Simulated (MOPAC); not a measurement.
A run for MOPAC: AM1 on C4H4N2 (SMILES c1cnccn1).

```
AM1 1SCF PRECISE CHARGE=0 THREADS=1
C4H4N2

C     -1.12131801 1    -0.70581112 1    -0.07639774 1
C     -1.13904766 1     0.67846610 1     0.06011799 1
N     -0.01782551 1     1.39184634 1     0.13725270 1
C      1.12131668 1     0.70581420 1     0.07638743 1
C      1.13904587 1    -0.67846972 1    -0.06010758 1
N      0.01782714 1    -1.39184618 1    -0.13725264 1
H     -2.04485603 1    -1.27091959 1    -0.13765368 1
H     -2.07677216 1     1.22104774 1     0.10807764 1
H      2.04485663 1     1.27091815 1     0.13766088 1
H      2.07677304 1    -1.22104591 1    -0.10808502 1
```

Program output:

```
*******************************************************************************
 **                                                                           **
 **                              MOPAC v23.2.5                                **
 **                                                                           **
 *******************************************************************************
 ** MOPAC's Digital Object Identifier: https://doi.org/10.5281/zenodo.6511958 **
 **                                                                           **
 ** Please cite the open-source release paper for use of this MOPAC version:  **
 ** J. E. Moussa and J. J. P. Stewart (2026)                                  **
 ** MOPAC: An open-source semiempirical molecular orbital program             **
 ** J. Open Source Softw., 11(119), 8025, https://doi.org/10.21105/joss.08025 **
 *******************************************************************************

                              AM1 CALCULATION RESULTS

 *******************************************************************************
 *  AM1        - The AM1 Hamiltonian to be used
 *
 *
 *
 *                 CHARGE ON SYSTEM = 0
 *
 *
 *
 *  PRECISE    - TIGHTER CRITERIA TO BE USED
 *  1SCF       - DO 1 SCF AND THEN STOP
 *  THREADS=1  - MULTI-THREADING NOT USED
 *  T=         - A TIME OF 172800.0 SECONDS REQUESTED
 *  DUMP=N     - RESTART FILE WRITTEN EVERY 7200.0 SECONDS REQUESTED
 *******************************************************************************
AM1 1SCF PRECISE CHARGE=0 THREADS=1
 C4H4N2

   ATOM   CHEMICAL          X               Y               Z
  NUMBER   SYMBOL      (ANGSTROMS)     (ANGSTROMS)     (ANGSTROMS)

     1       C         -1.12131801  *  -0.70581112  *  -0.07639774  *
     2       C         -1.13904766  *   0.67846610  *   0.06011799  *
     3       N         -0.01782551  *   1.39184634  *   0.13725270  *
     4       C          1.12131668  *   0.70581420  *   0.07638743  *
     5       C          1.13904587  *  -0.67846972  *  -0.06010758  *
     6       N          0.01782714  *  -1.39184618  *  -0.13725264  *
     7       H         -2.04485603  *  -1.27091959  *  -0.13765368  *
     8       H         -2.07677216  *   1.22104774  *   0.10807764  *
     9       H          2.04485663  *   1.27091815  *   0.13766088  *
    10       H          2.07677304  *  -1.22104591  *  -0.10808502  *



          CARTESIAN COORDINATES

    NO.       ATOM           X           Y           Z

     1         C         -1.1213     -0.7058     -0.0764
     2         C         -1.1390      0.6785      0.0601
     3         N         -0.0178      1.3918      0.1373
     4         C          1.1213      0.7058      0.0764
     5         C          1.1390     -0.6785     -0.0601
     6         N          0.0178     -1.3918     -0.1373
     7         H         -2.0449     -1.2709     -0.1377
     8         H         -2.0768      1.2210      0.1081
     9         H          2.0449      1.2709      0.1377
    10         H          2.0768     -1.2210     -0.1081

  H: (AM1): M.J.S. DEWAR ET AL, J. AM. CHEM. SOC. 107 3902-3909 (1985)
  C: (AM1): M.J.S. DEWAR ET AL, J. AM. CHEM. SOC. 107 3902-3909 (1985)
  N: (AM1): M.J.S. DEWAR ET AL, J. AM. CHEM. SOC. 107 3902-3909 (1985)

           Empirical Formula: C4 H4 N2  =    10 atoms



      MOLECULAR POINT GROUP   :   D2h


      RHF CALCULATION, NO. OF DOUBLY OCCUPIED LEVELS = 15


 -------------------------------------------------------------------------------
 AM1 1SCF PRECISE CHARGE=0 THREADS=1
 C4H4N2



     1SCF WAS SPECIFIED, SO BFGS WAS NOT USED
     SCF FIELD WAS ACHIEVED


                              AM1 CALCULATION
                                                       MOPAC v23.2.5 Linux




          FINAL HEAT OF FORMATION =         47.66851 KCAL/MOL =     199.44506 KJ/MOL


          COSMO AREA              =        111.06 SQUARE ANGSTROMS
          COSMO VOLUME            =         98.43 CUBIC ANGSTROMS

          IONIZATION POTENTIAL    =         10.383721 EV
          HOMO LUMO ENERGIES (EV) =        -10.384 -0.291
          NO. OF FILLED LEVELS    =         15
          MOLECULAR WEIGHT        =         80.0890         POINT GROUP:  D2h

          MOLECULAR DIMENSIONS (Angstroms)

            Atom       Atom       Distance
            H     9    H     7     4.82312
            H    10    H     8     4.28048
            C     5    C     1     0.00007


          SCF CALCULATIONS        =          1





   ATOM   CHEMICAL          X               Y               Z
  NUMBER   SYMBOL      (ANGSTROMS)     (ANGSTROMS)     (ANGSTROMS)

     1       C         -1.12131801  *  -0.70581112  *  -0.07639774  *
     2       C         -1.13904766  *   0.67846610  *   0.06011799  *
     3       N         -0.01782551  *   1.39184634  *   0.13725270  *
     4       C          1.12131668  *   0.70581420  *   0.07638743  *
     5       C          1.13904587  *  -0.67846972  *  -0.06010758  *
     6       N          0.01782714  *  -1.39184618  *  -0.13725264  *
     7       H         -2.04485603  *  -1.27091959  *  -0.13765368  *
     8       H         -2.07677216  *   1.22104774  *   0.10807764  *
     9       H          2.04485663  *   1.27091815  *   0.13766088  *
    10       H          2.07677304  *  -1.22104591  *  -0.10808502  *

                             CARTESIAN COORDINATES

   1    C       -1.121318010    -0.705811120    -0.076397740
   2    C       -1.139047660     0.678466100     0.060117990
   3    N       -0.017825510     1.391846340     0.137252700
   4    C        1.121316680     0.705814200     0.076387430
   5    C        1.139045870    -0.678469720    -0.060107580
   6    N        0.017827140    -1.391846180    -0.137252640
   7    H       -2.044856030    -1.270919590    -0.137653680
   8    H       -2.076772160     1.221047740     0.108077640
   9    H        2.044856630     1.270918150     0.137660880
  10    H        2.076773040    -1.221045910    -0.108085020


           Empirical Formula: C4 H4 N2  =    10 atoms



      MOLECULAR POINT GROUP   :   D2h


                  EIGENVALUES
 -41.63715 -35.28232 -32.19447 -25.63211 -25.14786 -18.26013 -18.24051 -17.34434
 -15.54393 -14.91865 -13.45157 -12.83182 -12.17808 -10.46272 -10.38372  -0.29089
   0.01511   2.61055   3.13950   3.33885   3.37440   3.70958   4.15988   4.19040
   4.36807   5.22984   6.04616   6.57478


              NET ATOMIC CHARGES AND DIPOLE CONTRIBUTIONS

  ATOM NO.   TYPE          CHARGE      No. of ELECS.   s-Pop       p-Pop
    1          C          -0.116473        4.1165     1.23983     2.87665
    2          C          -0.116473        4.1165     1.23983     2.87665
    3          N          -0.101560        5.1016     1.70658     3.39498
    4          C          -0.116473        4.1165     1.23983     2.87665
    5          C          -0.116472        4.1165     1.23983     2.87665
    6          N          -0.101560        5.1016     1.70658     3.39498
    7          H           0.167253        0.8327     0.83275
    8          H           0.167253        0.8327     0.83275
    9          H           0.167253        0.8327     0.83275
   10          H           0.167253        0.8327     0.83275
 DIPOLE           X         Y         Z       TOTAL
 POINT-CHG.     0.000    -0.000    -0.000     0.000
 HYBRID         0.000     0.000     0.000     0.000
 SUM            0.000     0.000    -0.000     0.000


          ATOMIC ORBITAL ELECTRON POPULATIONS

     Atom    s        px        py        pz
    1  C   1.23983   0.98165   0.92899   0.96602
    2  C   1.23983   0.98438   0.92641   0.96586
    3  N   1.70658   0.97687   1.34801   1.07010
    4  C   1.23983   0.98165   0.92899   0.96602
    5  C   1.23983   0.98438   0.92641   0.96586
    6  N   1.70658   0.97687   1.34801   1.07010
    7  H   0.83275
    8  H   0.83275
    9  H   0.83275
   10  H   0.83275

 **********************
 *                    *
 * JOB ENDED NORMALLY *
 *                    *
 **********************




 == MOPAC DONE ==
```

The run finished.

Cost: roughly 0.020 core-seconds.
